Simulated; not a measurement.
**RuO$_{2}$, first-principles data**

RuO₂:
```
CELL_PARAMETERS angstrom
      4.52242     0.00000     0.00000
      0.00000     4.52242     0.00000
      0.00000     0.00000     3.11981
ATOMIC_POSITIONS crystal
  Ru 0.50000 0.50000 0.50000
  Ru 0.00000 0.00000 0.00000
  O  0.80568 0.19432 0.50000
  O  0.19432 0.80568 0.50000
  O  0.30568 0.30568 0.00000
  O  0.69432 0.69432 0.00000
```

Space group P4_2/mnm (No. 136), rutile; conventional cell a = b = 4.522 Å, c = 3.120 Å, α = β = γ = 90.00°.

Method: plane-wave PAW PBE. Geometry: relaxed at this level of theory. Other levels are named where they apply.

**Cell and energy**

```
Item                                                          Result
-----------------------------------------------------  -------------
Volume per atom                                             10.63 Å³
Density                                                   6.93 g/cm³
Formation energy from the elements (no fitted shifts)  -1.01 eV/atom
```

**Electronic structure**

```
Item                                                                         Value
------------------------------------  --------------------------------------------
Electronic character                                             metallic (no gap)
Density of states at the Fermi level  0.60 states/eV per atom (mean over ±0.08 eV)
Gap with spin–orbit coupling                                       none (metallic)
```

**Mechanics**

```
Item                                  Value
----------------------------------  -------
Bulk modulus (Birch–Murnaghan fit)  250 GPa
Pressure derivative B′                  4.8
```

Measured values beside these (the calculation is for a static lattice, so differences also hold thermal and zero-point effects unless the basis says static lattice):

```tsv
quantity	measured	PBE	basis and source
a (Å)	4.497	4.522	room temperature; as given in Zenji Hiroi, Progress in Solid State Chemistry (2015), arXiv:1503.02262
c (Å)	3.105	3.120	room temperature; as given in Zenji Hiroi, Progress in Solid State Chemistry (2015), arXiv:1503.02262
B₀ (GPa)	270	250	room temperature; as given in YANLING LI, ZHI ZENG, International Journal of Modern Physics C (2008), arXiv:0807.3251
ΔH_f (eV/atom)	-1.05	-1.01	room temperature; 298 K; as given in arXiv:1811.08952
```

The cell was relaxed with PBE under the symmetry of its start. No spin polarisation was allowed. The references are the lowest solids computed at this level, not always the standard phases (solids in place of the gases). Spin–orbit coupling is left out wherever it is not named.

Potentials: the later of the program's two PAW sets.
